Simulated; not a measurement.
# AlC (quartet): one geometry, many settings at distance Al1–C2 = 3.699 Å, part 2 of 2

Gaussian basis; the settings change from run to run. Earlier steps stand in the parts before.

### 7 MRCISD+Q(3,8)/6-31G*

The input, in.yaml:

```yaml
crystal:
  periodic: [false, false, false]
  atoms:
    - {symbol: Al, position_ang: [0.000000, 0.000000, 0.000000]}
    - {symbol: C, position_ang: [0.000000, 0.000000, 3.699000]}
basis:
  gaussian: {orbitals: "6-31G*"}
magnetization: {spin_polarized: false, initial_magnetization: 3}
correlation: {method: fic_mrcisd_q, electrons: valence, active_space: {window: {electrons: 3, orbitals: 8}, states: [{multiplicity: 4, weights: [1, 1, 1]}]}}
```

Launch:

```console
dft run in.yaml --threads 1 --pin off --events-out ev --progress --plain --max-ram 2393MiB
```

The log of the run:

```text
Functional definition: HF
  name "HF"
  cite "Fock, Z. Phys. 61, 126 (1930) doi:10.1007/BF01340294"
  parent pbe
  exchange = exact_x
  correlation = 0
515 factors; integrals over basis functions are off by at most 1.4e-7 eV
mean field evaluation 1: about -7604.8309 eV, gradient 1.0e1 eV
mean field evaluation 2: about -7604.8340 eV, gradient 1.0e1 eV
mean field evaluation 4: about -7604.2448 eV, gradient 1.2e1 eV
mean field evaluation 8: about -7606.5841 eV, gradient 9.5e-1 eV
mean field evaluation 16: about -7603.7291 eV, gradient 1.2e1 eV
mean field evaluation 32: about -7606.4573 eV, gradient 5.8e-5 eV
mean field evaluation 64: about -7606.4315 eV, gradient 2.1e-1 eV
mean field evaluation 96: about -7606.2493 eV, gradient 3.0e-1 eV
mean field evaluation 128: about -7606.3304 eV, gradient 4.8e-1 eV
mean field evaluation 160: about -7606.5571 eV, gradient 3.5e-1 eV
mean field evaluation 192: about -7606.5020 eV, gradient 9.2e-2 eV
mean field evaluation 224: about -7606.2035 eV, gradient 7.1e-1 eV
mean field evaluation 256: about -7603.9570 eV, gradient 4.8e-1 eV
mean field evaluation 288: about -7606.5015 eV, gradient 7.2e-6 eV
mean field -7606.59723423 eV, -279.5372924212 hartree, gradient 4.6e-6 eV, S^2 3.750000; 24 other end points of the search recorded, 0 dependent functions left out
reference -7606.59723423 eV, -279.5372924212 hartree; 11, 8 occupied and 23, 26 virtual orbitals, 515 factors
state -7606.82134788 eV, -279.5455284459 hartree
state -7606.55305614 eV, -279.5356689062 hartree
state -7606.51476394 eV, -279.5342616940 hartree
contracted CI cycle   1: correlation 0.00000000 eV, 0.0000000000 hartree, residual 1.25e1 eV
contracted CI cycle   2: correlation -2.86334940 eV, -0.1052261495 hartree, residual 2.41e0 eV
contracted CI cycle   3: correlation -3.03309075 eV, -0.1114640292 hartree, residual 9.64e-1 eV
contracted CI cycle   4: correlation -3.05067490 eV, -0.1121102346 hartree, residual 2.52e-1 eV
contracted CI cycle   5: correlation -3.05221300 eV, -0.1121667587 hartree, residual 1.10e-1 eV
contracted CI cycle   6: correlation -3.05250800 eV, -0.1121776000 hartree, residual 4.42e-2 eV
contracted CI cycle   7: correlation -3.05256492 eV, -0.1121796915 hartree, residual 2.21e-2 eV
contracted CI cycle   8: correlation -3.05257904 eV, -0.1121802107 hartree, residual 1.13e-2 eV
contracted CI cycle   9: correlation -3.05258250 eV, -0.1121803379 hartree, residual 5.30e-3 eV
contracted CI cycle  10: correlation -3.05258308 eV, -0.1121803592 hartree, residual 1.80e-3 eV
contracted CI cycle  11: correlation -3.05258315 eV, -0.1121803617 hartree, residual 6.22e-4 eV
contracted CI cycle  12: correlation -3.05258316 eV, -0.1121803620 hartree, residual 2.46e-4 eV
state -7606.82134788 eV, -279.5455284459 hartree; corrected -7610.15746218 eV, -279.6681283849 hartree
contracted CI cycle   1: correlation 0.00000000 eV, 0.0000000000 hartree, residual 1.25e1 eV
contracted CI cycle   2: correlation -2.85250561 eV, -0.1048276478 hartree, residual 2.48e0 eV
contracted CI cycle   3: correlation -3.03563322 eV, -0.1115574632 hartree, residual 9.85e-1 eV
contracted CI cycle   4: correlation -3.05420402 eV, -0.1122399276 hartree, residual 2.36e-1 eV
contracted CI cycle   5: correlation -3.05555454 eV, -0.1122895584 hartree, residual 8.74e-2 eV
contracted CI cycle   6: correlation -3.05574760 eV, -0.1122966532 hartree, residual 2.81e-2 eV
contracted CI cycle   7: correlation -3.05576516 eV, -0.1122972985 hartree, residual 8.01e-3 eV
contracted CI cycle   8: correlation -3.05576652 eV, -0.1122973485 hartree, residual 2.53e-3 eV
contracted CI cycle   9: correlation -3.05576666 eV, -0.1122973536 hartree, residual 8.44e-4 eV
state -7606.55305614 eV, -279.5356689062 hartree; corrected -7609.88754274 eV, -279.6582090285 hartree
contracted CI cycle   1: correlation 0.00000000 eV, 0.0000000000 hartree, residual 1.25e1 eV
contracted CI cycle   2: correlation -2.85760871 eV, -0.1050151830 hartree, residual 2.45e0 eV
contracted CI cycle   3: correlation -3.03699842 eV, -0.1116076333 hartree, residual 9.68e-1 eV
contracted CI cycle   4: correlation -3.05481238 eV, -0.1122622842 hartree, residual 2.32e-1 eV
contracted CI cycle   5: correlation -3.05615764 eV, -0.1123117219 hartree, residual 9.17e-2 eV
contracted CI cycle   6: correlation -3.05636636 eV, -0.1123193920 hartree, residual 3.20e-2 eV
contracted CI cycle   7: correlation -3.05639187 eV, -0.1123203295 hartree, residual 1.24e-2 eV
contracted CI cycle   8: correlation -3.05639641 eV, -0.1123204964 hartree, residual 6.67e-3 eV
contracted CI cycle   9: correlation -3.05639804 eV, -0.1123205564 hartree, residual 3.78e-3 eV
contracted CI cycle  10: correlation -3.05639842 eV, -0.1123205703 hartree, residual 1.50e-3 eV
contracted CI cycle  11: correlation -3.05639847 eV, -0.1123205722 hartree, residual 5.51e-4 eV
state -7606.51476394 eV, -279.5342616940 hartree; corrected -7609.84992795 eV, -279.6568267106 hartree
state -7606.81888148 eV, -279.5454378073 hartree
state -7606.53399606 eV, -279.5349684614 hartree
state -7606.51546136 eV, -279.5342873237 hartree
contracted CI cycle   1: correlation 0.00000000 eV, 0.0000000000 hartree, residual 1.26e1 eV
contracted CI cycle   2: correlation -2.89331292 eV, -0.1063272888 hartree, residual 2.35e0 eV
contracted CI cycle   3: correlation -3.06452013 eV, -0.1126190377 hartree, residual 9.88e-1 eV
contracted CI cycle   4: correlation -3.08338871 eV, -0.1133124451 hartree, residual 2.74e-1 eV
contracted CI cycle   5: correlation -3.08497382 eV, -0.1133706968 hartree, residual 1.05e-1 eV
contracted CI cycle   6: correlation -3.08523496 eV, -0.1133802934 hartree, residual 4.92e-2 eV
contracted CI cycle   7: correlation -3.08530990 eV, -0.1133830476 hartree, residual 2.78e-2 eV
contracted CI cycle   8: correlation -3.08532944 eV, -0.1133837655 hartree, residual 1.31e-2 eV
contracted CI cycle   9: correlation -3.08533377 eV, -0.1133839246 hartree, residual 5.84e-3 eV
contracted CI cycle  10: correlation -3.08533460 eV, -0.1133839553 hartree, residual 2.33e-3 eV
contracted CI cycle  11: correlation -3.08533472 eV, -0.1133839598 hartree, residual 8.51e-4 eV
contracted CI cycle  12: correlation -3.08533474 eV, -0.1133839604 hartree, residual 2.95e-4 eV
state -7606.81888148 eV, -279.5454378073 hartree; corrected -7610.18664482 eV, -279.6692008273 hartree
contracted CI cycle   1: correlation 0.00000000 eV, 0.0000000000 hartree, residual 1.25e1 eV
contracted CI cycle   2: correlation -2.86061741 eV, -0.1051257509 hartree, residual 2.38e0 eV
contracted CI cycle   3: correlation -3.04278252 eV, -0.1118201951 hartree, residual 9.68e-1 eV
contracted CI cycle   4: correlation -3.06098657 eV, -0.1124891818 hartree, residual 2.20e-1 eV
contracted CI cycle   5: correlation -3.06206962 eV, -0.1125289828 hartree, residual 8.38e-2 eV
contracted CI cycle   6: correlation -3.06223497 eV, -0.1125350594 hartree, residual 2.75e-2 eV
contracted CI cycle   7: correlation -3.06225260 eV, -0.1125357073 hartree, residual 9.16e-3 eV
contracted CI cycle   8: correlation -3.06225447 eV, -0.1125357762 hartree, residual 3.08e-3 eV
contracted CI cycle   9: correlation -3.06225465 eV, -0.1125357828 hartree, residual 9.37e-4 eV
contracted CI cycle  10: correlation -3.06225467 eV, -0.1125357834 hartree, residual 3.16e-4 eV
state -7606.53399606 eV, -279.5349684614 hartree; corrected -7609.87607906 eV, -279.6577877460 hartree
contracted CI cycle   1: correlation 0.00000000 eV, 0.0000000000 hartree, residual 1.25e1 eV
contracted CI cycle   2: correlation -2.87222328 eV, -0.1055522588 hartree, residual 2.36e0 eV
contracted CI cycle   3: correlation -3.05249328 eV, -0.1121770589 hartree, residual 9.51e-1 eV
contracted CI cycle   4: correlation -3.07014232 eV, -0.1128256492 hartree, residual 2.20e-1 eV
contracted CI cycle   5: correlation -3.07124762 eV, -0.1128662683 hartree, residual 8.52e-2 eV
contracted CI cycle   6: correlation -3.07140759 eV, -0.1128721472 hartree, residual 3.39e-2 eV
contracted CI cycle   7: correlation -3.07143205 eV, -0.1128730458 hartree, residual 1.53e-2 eV
contracted CI cycle   8: correlation -3.07143726 eV, -0.1128732374 hartree, residual 5.26e-3 eV
contracted CI cycle   9: correlation -3.07143796 eV, -0.1128732630 hartree, residual 2.39e-3 eV
contracted CI cycle  10: correlation -3.07143814 eV, -0.1128732697 hartree, residual 1.38e-3 eV
contracted CI cycle  11: correlation -3.07143820 eV, -0.1128732719 hartree, residual 7.05e-4 eV
state -7606.51546136 eV, -279.5342873237 hartree; corrected -7609.86678001 eV, -279.6574460126 hartree
state -7606.81888148 eV, -279.5454378073 hartree; corrected -7610.18664482 eV, -279.6692008273 hartree
state -7606.53399606 eV, -279.5349684614 hartree; corrected -7609.87607906 eV, -279.6577877460 hartree
state -7606.51546136 eV, -279.5342873237 hartree; corrected -7609.86678001 eV, -279.6574460126 hartree
WARN: the results are in doubt because another end's mean lies 0.007 eV lower, and its corrected mean 0.012 eV higher
Total energy: -7609.97650130 eV, -279.6614781953 hartree
In doubt: another end's mean lies 0.007 eV lower, and its corrected mean 0.012 eV higher
```

It took 12 s on 1 thread of Arm Neoverse V1, shared host.

From the report: 31 determinants; active occupations (of the averaged states) 0.90, 0.90, 0.42, 0.34, 0.30, 0.13, 0.00, 0.00. The program marks this result as in doubt; its last lines say why.

### 8 The runs in one table

 † marks a result that the program doubts.

```
                                            level         correlated  functions  energy (eV)    time
                           MRCISD+Q(5,4)/6-31G* †            valence         34   -7610.1086     3 s
                               BCCD on UHF/6-31G*            valence         34   -7609.9720  0.96 s
CCSD(T) on ROHF/cc-pVTZ (beside a point charge) †            valence         64   -7612.6209     3 s
                            CASSCF(5,5)/6-31++G**                            42   -7607.1906   7.5 s
                             MRCISD+Q(3,7)/6-31G*  outside noble gas         34   -7610.1942   5.5 s
  MRCISD+Q(3,8)/6-31G* (mean of several states) †            valence         34   -7609.9765    12 s
```

### 9 Outcome

The summary covers parts 1 to 2.

| quantity | value |
| --- | --- |
| runs | 6 |
| quickest | BCCD on UHF/6-31G*, 0.96 s |
| slowest | MRCISD+Q(3,8)/6-31G* (mean of several states) †, 12 s |

What this shows: Total energies in different bases, with other cores or another treatment of relativity can't be set against each other. MRCISD+Q(3,8)/6-31G* (mean of several states) † took 12 times as long as BCCD on UHF/6-31G*; the jobs differ in more than the method.
